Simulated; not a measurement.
# Si₂ (triplet): the correlation ladder at distance Si1–Si2 = 2.735 Å, cc-pVDZ

Aim: climb from Hartree-Fock through coupled cluster and multireference methods for Si₂ (triplet) at one geometry and basis, and see what each rung misses.

Method: cc-pVDZ, core rule «outside noble gas», up to 10 orbitals frozen; program: unnamed code, Gaussian basis.

Plan: UHF; CCSD(T) on ROHF; CCSD(T) on UHF; BCCD(T) on ROHF; CISD; CCSDT(Q) on ROHF; CCSDT(Q) on UHF; CASSCF and MRCISD+Q, 4 electrons in 4 orbitals; CASSCF and NEVPT2, 4 electrons in 4 orbitals; CASSCF and MRCISD+Q, 8 electrons in 8 orbitals; CASSCF and NEVPT2, 8 electrons in 8 orbitals.

24 further runs of the same task are left out: 1 for a mislabelled method, 20 that didn't finish, 3 set aside as unsound or not needed.

### 1 The geometry

The geometry derives from a PBE0/def2-TZVP stationary point (not a proven minimum). One bond is set to the value named and the two fragments are kept rigid.

2 atoms, charge 0, spin multiplicity 3.

Atoms are counted from 1 here; the program's logs count them from 0.

No contacts short enough for the rule that draws bonds.

In the tables R marks a restricted open-shell determinant and U an unrestricted one; 'pair' is the active space of 4 electrons in 4 orbitals; 'valence' is the active space of 8 electrons in 8 orbitals; energies count from the table's Hartree-Fock row.

### 2 UHF

in.yaml

```yaml
crystal:
  periodic: [false, false, false]
  atoms:
    - {symbol: Si, position_ang: [0.000000, 0.000000, 0.000000]}
    - {symbol: Si, position_ang: [0.000000, 0.000000, 2.735000]}
basis:
  gaussian: {orbitals: cc-pVDZ}
magnetization: {spin_polarized: true, initial_magnetization: 2}
hamiltonian: {xc: hf}
output: {orbitals: {seedname: orbitals}}
```

Launch:

```sh
$ dft run in.yaml --threads 1 --pin off --events-out ev --progress --plain --max-ram 2393MiB
```

Output:

```text
Functional definition: HF
  name "HF"
  cite "Fock, Z. Phys. 61, 126 (1930) doi:10.1007/BF01340294"
  parent pbe
  exchange = exact_x
  correlation = 0
370 factors; integrals over basis functions are off by at most 1.3e-3 eV
mean field evaluation 1: about -15720.0448 eV, gradient 3.9e0 eV
mean field evaluation 2: about -15720.1090 eV, gradient 4.2e0 eV
mean field evaluation 4: about -15720.4378 eV, gradient 3.2e-1 eV
mean field evaluation 8: about -15720.4449 eV, gradient 7.4e-4 eV
mean field evaluation 16: about -15720.5470 eV, gradient 6.6e-1 eV
mean field evaluation 32: about -15720.7597 eV, gradient 4.8e-3 eV
mean field evaluation 64: about -15720.7597 eV, gradient 5.8e-3 eV
mean field evaluation 96: about -15720.7524 eV, gradient 8.5e-2 eV
mean field evaluation 128: about -15720.7523 eV, gradient 1.6e-1 eV
mean field evaluation 160: about -15720.7247 eV, gradient 3.4e-2 eV
mean field evaluation 192: about -15720.6471 eV, gradient 4.8e-1 eV
mean field evaluation 224: about -15720.7258 eV, gradient 2.9e-1 eV
mean field evaluation 256: about -15719.4172 eV, gradient 6.4e0 eV
mean field evaluation 288: about -15720.2072 eV, gradient 4.5e-1 eV
mean field evaluation 320: about -15720.6879 eV, gradient 1.5e0 eV
mean field -15720.75973020 eV, -577.7272641713 hartree, gradient 7.4e-6 eV, S^2 2.382673; 10 other end points of the search recorded, 0 dependent functions left out
reference -15720.75973020 eV, -577.7272641713 hartree; 15, 13 occupied and 21, 23 virtual orbitals, 370 factors
Total energy: -15720.75973020 eV, -577.7272641713 hartree
```

Run time: 1.6 s. Hardware: 1 thread of Arm Neoverse V1, shared host.

From the report: ⟨S²⟩ of the determinant 2.383 (pure triplet: 2.00).

### 3 CCSD(T) on ROHF

in.yaml

```yaml
crystal:
  periodic: [false, false, false]
  atoms:
    - {symbol: Si, position_ang: [0.000000, 0.000000, 0.000000]}
    - {symbol: Si, position_ang: [0.000000, 0.000000, 2.735000]}
basis:
  gaussian: {orbitals: cc-pVDZ}
magnetization: {spin_polarized: false, initial_magnetization: 2}
correlation: {method: ccsd_t, electrons: outside_noble_gas}
```

The command is unchanged.

Output (excerpt; [...] marks lines left out):

```text
Functional definition: HF
  name "HF"
  cite "Fock, Z. Phys. 61, 126 (1930) doi:10.1007/BF01340294"
  parent pbe
[...]
370 factors; integrals over basis functions are off by at most 1.3e-3 eV
[...]
mean field -15720.56374254 eV, -577.7200617574 hartree, gradient 1.8e-6 eV, S^2 2.000000; 24 other end points of the search recorded, 0 dependent functions left out
[...]
determinant -15720.56374254 eV, -577.7200617574 hartree, with singles and doubles -15725.17508112 eV, -577.8895253246 hartree
determinant -15720.36890634 eV, -577.7129016592 hartree, with singles and doubles -15725.18861325 eV, -577.8900226211 hartree
determinant -15719.88727089 eV, -577.6952018829 hartree, with singles and doubles -15724.18099846 eV, -577.8529934609 hartree
determinant -15719.61305233 eV, -577.6851245367 hartree, with singles and doubles -15724.69048395 eV, -577.8717167072 hartree
[...]
determinant -15720.56374254 eV, -577.7200617574 hartree, with singles and doubles -15725.18328304 eV, -577.8898267395 hartree
determinant -15720.36890634 eV, -577.7129016592 hartree, with singles and doubles -15725.18850729 eV, -577.8900187272 hartree
determinant -15719.61305233 eV, -577.6851245367 hartree, with singles and doubles -15724.72083010 eV, -577.8728319076 hartree
determinant -15719.41200741 eV, -577.6777362723 hartree, with singles and doubles -15724.72002041 eV, -577.8728021519 hartree
10 core orbitals not correlated: weight in the atoms' cores, before any rotation towards them, 1.000 or more for the frozen orbitals, at most 0.000 for the correlated occupied ones
reference -15720.36890634 eV, -577.7129016592 hartree; 5, 3 occupied and 21, 23 virtual orbitals, 370 factors
second order -3.96186812 eV of doubles, -0.03991508 eV of singles
cycle   1  -4.81960370 eV  change   -2.7e-6 eV  update   1.7e-6
perturbative correction -0.31170313 eV, -0.0114548788 hartree
Total energy: -15725.50021317 eV, -577.9014737070 hartree
```

It took 6.5 s on 1 thread of Arm Neoverse V1, shared host.

From the report: correlation -5.1313 eV; T1 0.024; largest double amplitude 0.15.

### 4 CCSD(T) on UHF

Edit in.yaml of step 3 so:

```diff
@@ -7,3 +7,3 @@
   gaussian: {orbitals: cc-pVDZ}
-magnetization: {spin_polarized: false, initial_magnetization: 2}
+magnetization: {spin_polarized: true, initial_magnetization: 2}
 correlation: {method: ccsd_t, electrons: outside_noble_gas}
```

Same command.

Output (excerpt; [...] marks lines left out):

```text
Functional definition: HF
  name "HF"
  cite "Fock, Z. Phys. 61, 126 (1930) doi:10.1007/BF01340294"
  parent pbe
[...]
370 factors; integrals over basis functions are off by at most 1.3e-3 eV
[...]
mean field -15720.75973020 eV, -577.7272641713 hartree, gradient 1.6e-6 eV, S^2 2.382668; 40 other end points of the search recorded, 0 dependent functions left out
determinant -15720.75973020 eV, -577.7272641713 hartree, with singles and doubles -15725.11096829 eV, -577.8871692216 hartree
determinant -15720.70144471 eV, -577.7251222189 hartree, with singles and doubles -15724.73932226 eV, -577.8735114818 hartree
determinant -15720.54756665 eV, -577.7194673044 hartree, with singles and doubles -15724.85385996 eV, -577.8777206646 hartree
determinant -15720.46669428 eV, -577.7164952999 hartree, with singles and doubles -15724.21114594 eV, -577.8541013602 hartree
[...]
determinant -15720.70144471 eV, -577.7251222189 hartree, with singles and doubles -15724.77327304 eV, -577.8747591501 hartree
determinant -15720.54756665 eV, -577.7194673044 hartree, with singles and doubles -15725.13582929 eV, -577.8880828464 hartree
determinant -15720.44493054 eV, -577.7156954970 hartree, with singles and doubles -15725.19200788 eV, -577.8901473716 hartree
determinant -15719.53942671 eV, -577.6824188451 hartree, with singles and doubles -15724.73160004 eV, -577.8732276957 hartree
10 core orbitals not correlated: weight in the atoms' cores, before any rotation towards them, 1.000 or more for the frozen orbitals, at most 0.000 for the correlated occupied ones
reference -15720.44493054 eV, -577.7156954970 hartree; 5, 3 occupied and 21, 23 virtual orbitals, 370 factors
second order -3.90802240 eV of doubles, -0.00000000 eV of singles
cycle   1  -4.74708020 eV  change   -2.9e-6 eV  update   1.6e-6
perturbative correction -0.30655416 eV, -0.0112656575 hartree
Total energy: -15725.49856490 eV, -577.9014131342 hartree
```

Run time: 12 s. Hardware: 1 thread of Arm Neoverse V1, shared host.

From the report: ⟨S²⟩ of the determinant 2.014 (pure triplet: 2.00); correlation -5.0536 eV; T1 0.023; largest double amplitude 0.15.

### 5 BCCD(T) on ROHF

in.yaml

```yaml
crystal:
  periodic: [false, false, false]
  atoms:
    - {symbol: Si, position_ang: [0.000000, 0.000000, 0.000000]}
    - {symbol: Si, position_ang: [0.000000, 0.000000, 2.735000]}
basis:
  gaussian: {orbitals: cc-pVDZ}
magnetization: {spin_polarized: false, initial_magnetization: 2}
correlation: {method: bccd_t, electrons: outside_noble_gas}
```

Same command.

Output (excerpt; [...] marks lines left out):

```text
Functional definition: HF
  name "HF"
  cite "Fock, Z. Phys. 61, 126 (1930) doi:10.1007/BF01340294"
  parent pbe
[...]
370 factors; integrals over basis functions are off by at most 1.3e-3 eV
[...]
mean field -15720.56374254 eV, -577.7200617574 hartree, gradient 1.8e-6 eV, S^2 2.000000; 24 other end points of the search recorded, 0 dependent functions left out
[...]
determinant -15720.56374254 eV, -577.7200617574 hartree, with singles and doubles -15725.17508112 eV, -577.8895253246 hartree
determinant -15720.36890634 eV, -577.7129016592 hartree, with singles and doubles -15725.18861325 eV, -577.8900226211 hartree
determinant -15719.88727089 eV, -577.6952018829 hartree, with singles and doubles -15724.18099846 eV, -577.8529934609 hartree
determinant -15719.61305233 eV, -577.6851245367 hartree, with singles and doubles -15724.69048395 eV, -577.8717167072 hartree
[...]
determinant -15720.36890634 eV, -577.7129016592 hartree, with singles and doubles -15725.18850729 eV, -577.8900187272 hartree
determinant -15719.61305233 eV, -577.6851245367 hartree, with singles and doubles -15724.72083010 eV, -577.8728319076 hartree
determinant -15719.41200741 eV, -577.6777362723 hartree, with singles and doubles -15724.72002041 eV, -577.8728021519 hartree
10 core orbitals not correlated: weight in the atoms' cores, before any rotation towards them, 1.000 or more for the frozen orbitals, at most 0.000 for the correlated occupied ones
reference -15720.36890634 eV, -577.7129016592 hartree; 5, 3 occupied and 21, 23 virtual orbitals, 370 factors
second order -3.96186812 eV of doubles, -0.03991508 eV of singles
cycle   1  -4.80267266 eV  change    1.7e-2 eV  update   6.7e-3
[...]
cycle   8  -4.80409878 eV  change    1.8e-6 eV  update   2.3e-6
perturbative correction -0.32400919 eV, -0.0119071181 hartree
Total energy: -15725.49701431 eV, -577.9013561512 hartree
```

Wall time 6.5 s (1 thread of Arm Neoverse V1, shared host).

From the report: correlation -5.1281 eV; largest double amplitude 0.15.

### 6 CISD

Edit in.yaml of step 5 so:

```diff
@@ -8,2 +8,2 @@
 magnetization: {spin_polarized: false, initial_magnetization: 2}
-correlation: {method: bccd_t, electrons: outside_noble_gas}
+correlation: {active_space: {ras: {orbitals: [3, 2, 21], electrons: 8, max_holes: 2, max_particles: 2}, fixed_orbitals: true}}
```

The command is unchanged.

Output (excerpt; [...] marks lines left out):

```text
Functional definition: HF
  name "HF"
  cite "Fock, Z. Phys. 61, 126 (1930) doi:10.1007/BF01340294"
  parent pbe
[...]
370 factors; integrals over basis functions are off by at most 1.3e-3 eV
[...]
mean field -15720.56374254 eV, -577.7200617574 hartree, gradient 1.8e-6 eV, S^2 2.000000; 18 other end points of the search recorded, 0 dependent functions left out
reference -15720.56374254 eV, -577.7200617574 hartree; 15, 13 occupied and 21, 23 virtual orbitals, 370 factors
state -15724.75181297 eV, -577.8739705069 hartree
Total energy: -15724.75181297 eV, -577.8739705069 hartree
```

It took 1.8 s on 1 thread of Arm Neoverse V1, shared host.

From the report: 9,250 determinants.

### 7 CCSDT(Q) on ROHF

Edit in.yaml of step 6 so:

```diff
@@ -8,2 +8,2 @@
 magnetization: {spin_polarized: false, initial_magnetization: 2}
-correlation: {active_space: {ras: {orbitals: [3, 2, 21], electrons: 8, max_holes: 2, max_particles: 2}, fixed_orbitals: true}}
+correlation: {method: ccsdt_q, electrons: outside_noble_gas}
```

Same command.

Output (excerpt; [...] marks lines left out):

```text
Functional definition: HF
  name "HF"
  cite "Fock, Z. Phys. 61, 126 (1930) doi:10.1007/BF01340294"
  parent pbe
[...]
659 factors; integrals over basis functions are off by at most 2.1e-7 eV
[...]
mean field -15720.56377338 eV, -577.7200628910 hartree, gradient 1.8e-6 eV, S^2 2.000000; 22 other end points of the search recorded, 0 dependent functions left out
[...]
determinant -15720.56377338 eV, -577.7200628910 hartree, with singles and doubles -15725.17512168 eV, -577.8895268152 hartree
determinant -15720.36895324 eV, -577.7129033829 hartree, with singles and doubles -15725.18865259 eV, -577.8900240671 hartree
determinant -15719.88729252 eV, -577.6952026778 hartree, with singles and doubles -15724.18103889 eV, -577.8529949464 hartree
determinant -15719.61307799 eV, -577.6851254797 hartree, with singles and doubles -15724.69051345 eV, -577.8717177912 hartree
[...]
determinant -15720.36895324 eV, -577.7129033829 hartree, with singles and doubles -15725.18854681 eV, -577.8900201795 hartree
determinant -15719.61307799 eV, -577.6851254797 hartree, with singles and doubles -15724.72085552 eV, -577.8728328419 hartree
determinant -15719.41205026 eV, -577.6777378469 hartree, with singles and doubles -15724.72004828 eV, -577.8728031761 hartree
10 core orbitals not correlated: weight in the atoms' cores, before any rotation towards them, 1.000 or more for the frozen orbitals, at most 0.000 for the correlated occupied ones
reference -15720.36895324 eV, -577.7129033829 hartree; 5, 3 occupied and 21, 23 virtual orbitals, 659 factors
second order -3.96185803 eV of doubles, -0.03991481 eV of singles
cycle   1  -4.52278756 eV  change   -5.2e-1 eV  update   1.1e-1
[...]
cycle  17  -5.18731269 eV  change   -1.7e-9 eV  update   7.3e-7
perturbative correction -0.03796524 eV, -0.0013951967 hartree
Total energy: -15725.59423117 eV, -577.9049288049 hartree
```

It took 14 s on 1 thread of Arm Neoverse V1, shared host.

From the report: correlation -5.2253 eV; T1 0.025; largest double amplitude 0.20.

### 8 CCSDT(Q) on UHF

Edit in.yaml of step 7 so:

```diff
@@ -7,3 +7,3 @@
   gaussian: {orbitals: cc-pVDZ}
-magnetization: {spin_polarized: false, initial_magnetization: 2}
+magnetization: {spin_polarized: true, initial_magnetization: 2}
 correlation: {method: ccsdt_q, electrons: outside_noble_gas}
```

Same command.

Output (excerpt; [...] marks lines left out):

```text
Functional definition: HF
  name "HF"
  cite "Fock, Z. Phys. 61, 126 (1930) doi:10.1007/BF01340294"
  parent pbe
[...]
659 factors; integrals over basis functions are off by at most 2.1e-7 eV
[...]
mean field -15720.75976240 eV, -577.7272653546 hartree, gradient 1.7e-6 eV, S^2 2.382677; 41 other end points of the search recorded, 0 dependent functions left out
determinant -15720.75976240 eV, -577.7272653546 hartree, with singles and doubles -15725.11100490 eV, -577.8871705669 hartree
determinant -15720.70146901 eV, -577.7251231118 hartree, with singles and doubles -15724.73935227 eV, -577.8735125847 hartree
determinant -15720.54760088 eV, -577.7194685626 hartree, with singles and doubles -15724.85387840 eV, -577.8777213425 hartree
determinant -15720.46672598 eV, -577.7164964646 hartree, with singles and doubles -15724.21118586 eV, -577.8541028274 hartree
[...]
determinant -15720.54760088 eV, -577.7194685626 hartree, with singles and doubles -15725.13586318 eV, -577.8880840918 hartree
determinant -15720.44497755 eV, -577.7156972245 hartree, with singles and doubles -15725.19204709 eV, -577.8901488124 hartree
determinant -15719.53946901 eV, -577.6824203997 hartree, with singles and doubles -15724.73162569 eV, -577.8732286383 hartree
10 core orbitals not correlated: weight in the atoms' cores, before any rotation towards them, 1.000 or more for the frozen orbitals, at most 0.000 for the correlated occupied ones
reference -15720.44497755 eV, -577.7156972245 hartree; 5, 3 occupied and 21, 23 virtual orbitals, 659 factors
second order -3.90801287 eV of doubles, -0.00000000 eV of singles
cycle   1  -4.43490259 eV  change   -5.3e-1 eV  update   1.1e-1
[...]
cycle  19  -5.11159894 eV  change   -5.0e-7 eV  update   2.2e-7
perturbative correction -0.03839394 eV, -0.0014109511 hartree
Total energy: -15725.59497042 eV, -577.9049559719 hartree
```

It took 23 s on 1 thread of Arm Neoverse V1, shared host.

From the report: ⟨S²⟩ of the determinant 2.014 (pure triplet: 2.00); correlation -5.1500 eV; T1 0.024; largest double amplitude 0.20.

### 9 CASSCF and MRCISD+Q, 4 electrons in 4 orbitals

in.yaml

```yaml
crystal:
  periodic: [false, false, false]
  atoms:
    - {symbol: Si, position_ang: [0.000000, 0.000000, 0.000000]}
    - {symbol: Si, position_ang: [0.000000, 0.000000, 2.735000]}
basis:
  gaussian: {orbitals: cc-pVDZ}
magnetization: {spin_polarized: false, initial_magnetization: 2}
correlation: {method: fic_mrcisd_q, electrons: outside_noble_gas, active_space: {window: {electrons: 4, orbitals: 4}}}
```

The command is unchanged.

Output (excerpt; [...] marks lines left out):

```text
Functional definition: HF
  name "HF"
  cite "Fock, Z. Phys. 61, 126 (1930) doi:10.1007/BF01340294"
  parent pbe
[...]
370 factors; integrals over basis functions are off by at most 1.3e-3 eV
[...]
mean field -15720.56374254 eV, -577.7200617574 hartree, gradient 1.8e-6 eV, S^2 2.000000; 18 other end points of the search recorded, 0 dependent functions left out
reference -15720.36890634 eV, -577.7129016592 hartree; 15, 13 occupied and 21, 23 virtual orbitals, 370 factors
state -15720.98777975 eV, -577.7356448374 hartree
contracted CI cycle   1: correlation 0.00000000 eV, 0.0000000000 hartree, residual 1.12e1 eV
contracted CI cycle   2: correlation -3.53751775 eV, -0.1300013795 hartree, residual 2.34e0 eV
contracted CI cycle   3: correlation -3.73129444 eV, -0.1371225414 hartree, residual 8.22e-1 eV
contracted CI cycle   4: correlation -3.75682320 eV, -0.1380607062 hartree, residual 3.33e-1 eV
[...]
contracted CI cycle   7: correlation -3.85320015 eV, -0.1416024939 hartree, residual 4.62e-2 eV
contracted CI cycle   8: correlation -3.85328089 eV, -0.1416054609 hartree, residual 2.10e-2 eV
contracted CI cycle   9: correlation -3.85329810 eV, -0.1416060933 hartree, residual 9.51e-3 eV
contracted CI cycle  10: correlation -3.85330153 eV, -0.1416062194 hartree, residual 3.89e-3 eV
contracted CI cycle  11: correlation -3.85330207 eV, -0.1416062391 hartree, residual 1.51e-3 eV
contracted CI cycle  12: correlation -3.85330214 eV, -0.1416062420 hartree, residual 5.45e-4 eV
contracted CI cycle  13: correlation -3.85330215 eV, -0.1416062423 hartree, residual 1.84e-4 eV
state -15720.97460190 eV, -577.7351605606 hartree; corrected -15725.42686237 eV, -577.8987781149 hartree
state -15720.97460190 eV, -577.7351605606 hartree; corrected -15725.42686237 eV, -577.8987781149 hartree
WARN: the results are in doubt because another end's mean lies 0.013 eV lower, and its corrected mean 0.144 eV higher
Total energy: -15725.42686237 eV, -577.8987781149 hartree
In doubt: another end's mean lies 0.013 eV lower, and its corrected mean 0.144 eV higher
```

Run time: 4.5 s. Hardware: 1 thread of Arm Neoverse V1, shared host.

From the report: 20 determinants; active occupations 1.94, 1.00, 1.00, 0.06. The program marks this result as in doubt; its last lines say why.

### 10 CASSCF and NEVPT2, 4 electrons in 4 orbitals

Edit in.yaml of step 9 so:

```diff
@@ -8,2 +8,2 @@
 magnetization: {spin_polarized: false, initial_magnetization: 2}
-correlation: {method: fic_mrcisd_q, electrons: outside_noble_gas, active_space: {window: {electrons: 4, orbitals: 4}}}
+correlation: {method: sc_nevpt2, electrons: outside_noble_gas, active_space: {window: {electrons: 4, orbitals: 4}}}
```

Same command.

Output (excerpt; [...] marks lines left out):

```text
Functional definition: HF
  name "HF"
  cite "Fock, Z. Phys. 61, 126 (1930) doi:10.1007/BF01340294"
  parent pbe
[...]
370 factors; integrals over basis functions are off by at most 1.3e-3 eV
[...]
mean field -15720.56374254 eV, -577.7200617574 hartree, gradient 1.8e-6 eV, S^2 2.000000; 18 other end points of the search recorded, 0 dependent functions left out
reference -15720.36890634 eV, -577.7129016592 hartree; 15, 13 occupied and 21, 23 virtual orbitals, 370 factors
state -15720.98777975 eV, -577.7356448374 hartree
state -15720.98777975 eV, -577.7356448374 hartree; corrected -15724.03215858 eV, -577.8475236961 hartree
state -15720.97460190 eV, -577.7351605606 hartree
state -15720.97460190 eV, -577.7351605606 hartree; corrected -15724.15065365 eV, -577.8518783096 hartree
state -15720.97460190 eV, -577.7351605606 hartree; corrected -15724.15065365 eV, -577.8518783096 hartree
WARN: the results are in doubt because another end's mean lies 0.013 eV lower, and its corrected mean 0.118 eV higher
Total energy: -15724.15065365 eV, -577.8518783096 hartree
In doubt: another end's mean lies 0.013 eV lower, and its corrected mean 0.118 eV higher
```

Run time: 3.9 s. Hardware: 1 thread of Arm Neoverse V1, shared host.

From the report: 20 determinants; active occupations 1.94, 1.00, 1.00, 0.06. Mind the lines of doubt at the end of the log.

[end of part 1 of 2]
